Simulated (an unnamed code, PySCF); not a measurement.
For zinc-blende AlP, PBE0 (plane waves, PAW; the unnamed code) gives:

| Quantity | Value |
|---|---|
| lattice parameter a | 5.473 Å |
| bulk modulus | 91.5 GPa |

Task: What does MP2 (GTH pseudopotentials with an all-electron, non-relativistic correction, Gaussian basis; PySCF) give for the same quantities?

Result: 
- lattice constant a: 5.441 Å (decreases by 0.6 %)
- bulk modulus: 97.0 GPa (rises by 6.0 %)

For comparison: lattice constant a 5.451 Å (measured, static lattice: zero-point anharmonic expansion removed; as tabulated in Mejia-Rodriguez and Trickey (2018), arXiv:1807.09216).

Changes are worked out from the printed values. The MP2 values are extrapolated in k-mesh and basis, and uncertain by about 0.02 Å and 3 GPa, so the lattice constant's distance from the measured one isn't resolved.

Unless a cell is named, each level is at its own relaxed cell (PBE0 20.49, MP2 20.14 Å³/atom).

The unnamed code's density-functional and Hartree–Fock values are scalar-relativistic unless marked +SOC, with PAW data made under PBE.
